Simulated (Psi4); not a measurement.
# CO (carbon monoxide): B3LYP/aug-cc-pVTZ

Aim: the energy change on altering one bond length of CO (carbon monoxide) at B3LYP/aug-cc-pVTZ, from 2 runs. 

Program for the calculation: Psi4 1.11.

2 further runs of the same task are left out: 2 set aside as unsound or not needed.

**Experimental background.**

NIST CCCBDB quotes, for the gas: dipole moment 0.11 D.

How close the calculation comes is told below.

## 1. The molecule

CO has 2 atoms, charge 0, and is taken as a singlet. As SMILES, `[C-]#[O+]`. The coordinates come from a PBE0-D4/def2-TZVP relaxation.

Bond lengths: C1–O2 1.123 Å.

## 2. Energy and gradient at B3LYP/aug-cc-pVTZ

Contents of co.xyz:

```xyz
2
CO
C      0.479900    -0.155100     0.247200
O     -0.479900     0.155100    -0.247200
```

Contents of run.py:

```python
import numpy as np
from ase.calculators.psi4 import Psi4
from ase.io import read

a = read('co.xyz')
calc = Psi4(atoms=a, method='b3lyp', basis='aug-cc-pVTZ', memory='1600MB', num_threads=1, charge=0, multiplicity=1, label='calc')
calc.psi4.set_options({'puream': True, 'e_convergence': 1e-09, 'd_convergence': 1e-08, 'scf_type': 'pk', 'dft_radial_points': 99, 'dft_spherical_points': 590})
a.calc = calc

forces = a.get_forces()
print(f'energy: {a.get_potential_energy():.6f} eV')
print('forces / eV A^-1')
print(np.round(forces, 5))
```

Launch:

```console
python run.py
```

calc.dat:

```text
[...]
  Running in c1 symmetry.
[...]
  Nuclear repulsion =   22.611783293223226
[...]
  Multiplicity = 1
[...]
  Nalpha       = 7
  Nbeta        = 7
[...]
    Number of basis functions: 92
[...]
   @RKS iter   1:  -113.28665657103458   -4.55265e-01   5.07954e-03 ADIIS/DIIS
[...]
   @RKS iter   9:  -113.35881794881317   -7.95808e-13   9.77305e-10 DIIS
[...]
    Orbital Energies [Eh]
    ---------------------
    Doubly Occupied:
       1A    -19.242978     2A    -10.296794     3A     -1.176650
       4A     -0.585026     5A     -0.486818     6A     -0.486818
       7A     -0.386500
[...]
  @RKS Final Energy:  -113.35881794881317
   => Energetics <=
    Nuclear Repulsion Energy =             22.6117832932232261
    One-Electron Energy =                -198.5381252090342343
    Two-Electron Energy =                  73.8013154098146487
    DFT Exchange-Correlation Energy =     -11.2337914428168091
    Empirical Dispersion Energy =           0.0000000000000000
    VV10 Nonlocal Energy =                  0.0000000000000000
    Total Energy =                       -113.3588179488131686
[...]
 Multipole Moments:
 ------------------------------------------------------------------------------------
     Multipole            Electronic (a.u.)      Nuclear  (a.u.)        Total (a.u.)
 ------------------------------------------------------------------------------------
 L = 1.  Multiply by 2.5417464519 to convert [e a0] to [Debye]
 Dipole X            :         -0.0328412           -0.0019769           -0.0348180
 Dipole Y            :          0.0106140            0.0006389            0.0112529
 Dipole Z            :         -0.0169167           -0.0010183           -0.0179350
 Magnitude           :                                                    0.0407503
[...]
  -Total Gradient:
     Atom            X                  Y                   Z
    ------   -----------------  -----------------  -----------------
       1       -0.005146807641     0.001663408762    -0.002651158260
       2        0.005146904932    -0.001663440206     0.002651208375
[...]
```

The script printed:

```text
energy: -3084.650554 eV
forces / eV A^-1
[[ 0.26466 -0.08554  0.13633]
 [-0.26466  0.08554 -0.13633]]
```

It took 14 s on 1 thread of Intel Xeon Platinum 8259CL at 2.50GHz (Skylake/Cascade Lake), shared host; peak memory 0.67 GiB.

## 3. The distorted shape: a single-point energy at B3LYP/aug-cc-pVTZ

Contents of input.inp:

```
memory 1600 MB

molecule {
  0 1
  C
  O 1 2.021999
  symmetry c1
  no_reorient
  no_com
}

set basis aug-cc-pVTZ
set reference rks
set puream true
set e_convergence 1e-09
set d_convergence 1e-08
set scf_type pk
set dft_radial_points 99
set dft_spherical_points 590

energy_value, wavefunction = energy('b3lyp', return_wfn=True)
```

Launch:

```console
psi4 -i input.inp -o input.out -n 1
```

input.out:

```text
[...]
  Running in c1 symmetry.
[...]
  Nuclear repulsion =   12.562076495665922
[...]
  Multiplicity = 1
[...]
  Nalpha       = 7
  Nbeta        = 7
[...]
    Number of basis functions: 92
[...]
   @RKS iter   1:  -112.33913671746227   -2.09165e-01   1.19792e-02 DIIS/ADIIS
[...]
   @RKS iter  14:  -112.99705653124181   -2.56080e-11   8.19485e-09 DIIS
[...]
    Orbital Energies [Eh]
    ---------------------
    Doubly Occupied:
       1A    -19.222260     2A    -10.456023     3A     -0.909805
       4A     -0.625378     5A     -0.359733     6A     -0.325687
       7A     -0.325687
[...]
  @RKS Final Energy:  -112.99705653124181
   => Energetics <=
    Nuclear Repulsion Energy =             12.5620764956659219
    One-Electron Energy =                -178.8058382166847764
    Two-Electron Energy =                  64.1586883398326790
    DFT Exchange-Correlation Energy =     -10.9119831500556543
    Empirical Dispersion Energy =           0.0000000000000000
    VV10 Nonlocal Energy =                  0.0000000000000000
    Total Energy =                       -112.9970565312418103
[...]
 Multipole Moments:
 ------------------------------------------------------------------------------------
     Multipole            Electronic (a.u.)      Nuclear  (a.u.)        Total (a.u.)
 ------------------------------------------------------------------------------------
 L = 1.  Multiply by 2.5417464519 to convert [e a0] to [Debye]
 Dipole X            :          0.0000000            0.0000000            0.0000000
 Dipole Y            :         -0.0000000            0.0000000           -0.0000000
 Dipole Z            :         -1.0834032            0.0041646           -1.0792386
 Magnitude           :                                                    1.0792386
[...]
```

It took 9.6 s on 1 thread of Intel Xeon Platinum 8259CL at 2.50GHz (Skylake/Cascade Lake), shared host; peak memory 0.66 GiB.

## 4. Summary of results

At B3LYP/aug-cc-pVTZ:

| quantity | value |
| --- | --- |
| first shape: total energy | -113.35882 Eh |
| first shape: dipole moment | 0.10 D |
| first shape: HOMO energy | -10.52 eV |
| first shape: LUMO energy | -1.08 eV |
| first shape: HOMO–LUMO gap | 9.43 eV |
| first shape: largest force on an atom | 0.310 eV/Å |
| distorted shape: total energy | -112.99706 Eh |
| distorted shape: dipole moment | 2.74 D |
| distorted shape: HOMO energy | -8.86 eV |
| distorted shape: LUMO energy | -5.74 eV |
| distorted shape: HOMO–LUMO gap | 3.12 eV |
| energy change with the C1–O2 bond stretched from 1.123 to 2.022 Å | 9.844 eV |

With the C1–O2 bond stretched from 1.123 to 2.022 Å the energy rises by 9.84 eV (950 kJ/mol). The first shape isn't relaxed at this level, so the change isn't measured from a minimum. A restricted reference can't describe the breaking bond well at this length. The largest force (first shape) is 0.31 eV/Å: the shape isn't a stationary point for this species at this level. The measured dipole moment is 0.11 D (NIST CCCBDB); the computed value is within 0.01 D.
